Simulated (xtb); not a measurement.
xtb input (GFN2-xTB):

```bash
xtb mol.xyz --gfn 2 --sp --chrg 0 --uhf 1
```
mol.xyz:
```
9

C      0.00329743    -0.68959053     0.83425245
C     -0.00671643     0.63296015     0.90078215
C      0.00781639    -0.84964659    -0.66746692
C     -0.00399140     0.72131498    -0.62771037
H     -0.01400541     1.37887752     1.67955288
H     -0.87973595    -1.30934951    -1.10071269
H      0.90403817    -1.29604212    -1.09676329
H      0.89064925     1.17483501    -1.05862435
H     -0.90338201     1.16145109    -1.06259646
```

Output:

```
-----------------------------------------------------------
     |                   =====================                   |
     |                           x T B                           |
     |                   =====================                   |
     |                         S. Grimme                         |
     |          Mulliken Center for Theoretical Chemistry        |
     |                    University of Bonn                     |
      -----------------------------------------------------------

   xtb is free software: you can redistribute it and/or modify it under
   the terms of the GNU Lesser General Public License as published by
   the Free Software Foundation, either version 3 of the License, or
   (at your option) any later version.

   xtb is distributed in the hope that it will be useful,
   but WITHOUT ANY WARRANTY; without even the implied warranty of
   MERCHANTABILITY or FITNESS FOR A PARTICULAR PURPOSE.  See the
   GNU Lesser General Public License for more details.

   Cite this work as:
   * C. Bannwarth, E. Caldeweyher, S. Ehlert, A. Hansen, P. Pracht,
     J. Seibert, S. Spicher, S. Grimme, WIREs Comput. Mol. Sci., 2020, 11,
     e01493. DOI: 10.1002/wcms.1493

   for GFN2-xTB:
   * C. Bannwarth, S. Ehlert and S. Grimme., J. Chem. Theory Comput., 2019,
     15, 1652-1671. DOI: 10.1021/acs.jctc.8b01176
   for GFN1-xTB:
   * S. Grimme, C. Bannwarth, P. Shushkov, J. Chem. Theory Comput., 2017,
     13, 1989-2009. DOI: 10.1021/acs.jctc.7b00118
   for GFN0-xTB:
   * P. Pracht, E. Caldeweyher, S. Ehlert, S. Grimme, ChemRxiv, 2019, preprint.
     DOI: 10.26434/chemrxiv.8326202.v1
   for GFN-FF:
   * S. Spicher and S. Grimme, Angew. Chem. Int. Ed., 2020, 59, 15665-15673.
     DOI: 10.1002/anie.202004239

   for ALPB and GBSA implicit solvation:
   * S. Ehlert, M. Stahn, S. Spicher, S. Grimme, J. Chem. Theory Comput.,
     2021, 17, 4250-4261. DOI: 10.1021/acs.jctc.1c00471

   for ddCOSMO and CPCM-X implicit solvation:
   * M. Stahn, S. Ehlert, S. Grimme, J. Phys. Chem. A,
     2023, XX, XXXX-XXXX. DOI: 10.1021/acs.jpca.3c04382

   for DFT-D4:
   * E. Caldeweyher, C. Bannwarth and S. Grimme, J. Chem. Phys., 2017,
     147, 034112. DOI: 10.1063/1.4993215
   * E. Caldeweyher, S. Ehlert, A. Hansen, H. Neugebauer, S. Spicher,
     C. Bannwarth and S. Grimme, J. Chem. Phys., 2019, 150, 154122.
     DOI: 10.1063/1.5090222
   * E. Caldeweyher, J.-M. Mewes, S. Ehlert and S. Grimme, Phys. Chem. Chem. Phys.
     2020, 22, 8499-8512. DOI: 10.1039/D0CP00502A

   for sTDA-xTB:
   * S. Grimme and C. Bannwarth, J. Chem. Phys., 2016, 145, 054103.
     DOI: 10.1063/1.4959605

   in the mass-spec context:
   * V. Asgeirsson, C. Bauer and S. Grimme, Chem. Sci., 2017, 8, 4879.
[...]
 iterations                     ...        0 min,  0.003 sec ( 55.351%)
 molecular gradient             ...        0 min,  0.001 sec ( 23.745%)
 printout                       ...        0 min,  0.000 sec (  3.559%)

         :::::::::::::::::::::::::::::::::::::::::::::::::::::
         ::                     SUMMARY                     ::
         :::::::::::::::::::::::::::::::::::::::::::::::::::::
         :: total energy             -10.946247662865 Eh    ::
         :: gradient norm              0.017262620929 Eh/a0 ::
         :: HOMO-LUMO gap              3.365522640075 eV    ::
         ::.................................................::
         :: SCC energy               -11.121990790551 Eh    ::
         :: -> isotropic ES            0.000661404913 Eh    ::
         :: -> anisotropic ES          0.002377151453 Eh    ::
         :: -> anisotropic XC          0.008195885657 Eh    ::
         :: -> dispersion             -0.003863933261 Eh    ::
         :: repulsion energy           0.175743127686 Eh    ::
         :: add. restraining           0.000000000000 Eh    ::
         :: total charge               0.000000000000 e     ::
         :::::::::::::::::::::::::::::::::::::::::::::::::::::

           -------------------------------------------------
          |                Property Printout                |
           -------------------------------------------------

    * Orbital Energies and Occupations

         #    Occupation            Energy/Eh            Energy/eV
      -------------------------------------------------------------
         1        2.0000           -0.6485820             -17.6488
         2        2.0000           -0.5871968             -15.9784
         3        2.0000           -0.5845909             -15.9075
         4        2.0000           -0.5264429             -14.3252
         5        2.0000           -0.5225566             -14.2195
         6        2.0000           -0.4890756             -13.3084
         7        2.0000           -0.4727304             -12.8636
         8        2.0000           -0.4619506             -12.5703
         9        2.0000           -0.4373902             -11.9020
        10        2.0000           -0.3898104             -10.6073
        11        1.0000           -0.3198850              -8.7045 (HOMO)
        12                         -0.1962043              -5.3390 (LUMO)
        13                          0.0157459               0.4285
Note: The following floating-point exceptions are signalling: IEEE_UNDERFLOW_FLAG IEEE_DENORMAL
normal termination of xtb
        14                          0.0389627               1.0602
        15                          0.1194811               3.2512
        16                          0.1555626               4.2331
        17                          0.1617990               4.4028
        18                          0.2164368               5.8895
        19                          0.2781822               7.5697
        20                          0.2989700               8.1354
        21                          0.6912114              18.8088
      -------------------------------------------------------------
                  HL-Gap            0.1236807 Eh            3.3655 eV
             Fermi-level           -0.3064462 Eh           -8.3388 eV

     #   Z          covCN         q      C6AA      α(0)
     1   6 C        2.382    -0.092    31.207     9.097
     2   6 C        3.078    -0.036    28.797     8.798
     3   6 C        3.992    -0.042    21.241     6.548
     4   6 C        4.218    -0.036    21.124     6.527
     5   1 H        0.926     0.031     2.571     2.508
     6   1 H        0.925     0.045     2.388     2.416
     7   1 H        0.925     0.045     2.388     2.416
     8   1 H        0.924     0.042     2.416     2.431
     9   1 H        0.924     0.042     2.416     2.431

 Mol. C6AA /au·bohr⁶  :        779.537253
 Mol. C8AA /au·bohr⁸  :      18316.214029
 Mol. α(0) /au        :         43.172750

Wiberg/Mayer (AO) data.
largest (>0.10) Wiberg bond orders for each atom

 ---------------------------------------------------------------------------
     #   Z sym  total        # sym  WBO       # sym  WBO       # sym  WBO
 ---------------------------------------------------------------------------
     1   6 C    3.215 --     2 C    1.978     3 C    1.046     4 C    0.121
     2   6 C    3.961 --     1 C    1.978     5 H    0.972     4 C    0.950
     3   6 C    3.982 --     1 C    1.046     7 H    0.970     6 H    0.970
                             4 C    0.965
     4   6 C    3.971 --     3 C    0.965     8 H    0.965     9 H    0.965
                             2 C    0.950     1 C    0.121
     5   1 H    0.999 --     2 C    0.972
     6   1 H    0.998 --     3 C    0.970
     7   1 H    0.998 --     3 C    0.970
     8   1 H    0.998 --     4 C    0.965
     9   1 H    0.998 --     4 C    0.965
 ---------------------------------------------------------------------------

Topologies differ in total number of bonds
Writing topology from bond orders to xtbtopo.mol

molecular dipole:
                 x           y           z       tot (Debye)
 q only:       -0.000       0.144      -0.368
   full:       -0.001       0.347      -0.580       1.717
molecular quadrupole (traceless):
                xx          xy          yy          xz          yz          zz
 q only:       -0.189      -0.005       0.241      -0.005       0.643      -0.051
  q+dip:       -0.021      -0.009       0.649      -0.014       2.010      -0.629
   full:        0.334      -0.002       0.147      -0.010       1.556      -0.481

           -------------------------------------------------
          | TOTAL ENERGY              -10.946247662865 Eh   |
          | GRADIENT NORM               0.017262620929 Eh/α |
          | HOMO-LUMO GAP               3.365522640075 eV   |
           -------------------------------------------------

------------------------------------------------------------------------
------------------------------------------------------------------------
 total:
 SCF:
```
